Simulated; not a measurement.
GaAs (zinc blende, F-43m), LDA (plane waves, PAW), all energies at zero smearing, with the estimated change up to a 700 eV cutoff added, with one set of potentials and settings (totals compare only within such a set). Cell of 2 atoms (1 As, 1 Ga): -8481.298 eV.

| element | reference phase | E (eV/atom) |
|---|---|---|
| As | R-3m, 2 atoms in the cell | -4773.6736 |
| Ga | Cmce, 4 atoms in the cell | -3706.9815 |

Formation energy per atom, worked out: (-8481.298 − 1×(-4773.6736) − 1×(-3706.9815))/2 = -0.321 eV/atom (-31 kJ per mol of atoms), at 0 K, without zero-point energy or fitted corrections.

Measured, for comparison: ΔH_f (eV/atom) -0.37 [room temperature; 298 K; as given in Yubo Zhang, Daniil A. Kitchaev, Julia Yang et al., npj Computational Materials (2018), doi:10.1038/s41524-018-0065-z] against -0.32. The calculation is for a static lattice.

The cell was relaxed with LDA under the symmetry of its start; phonons on a q-mesh show no instability. The references are the lowest solids computed at this level, not always the standard phases.

Potentials: the later of the program's two PAW sets.
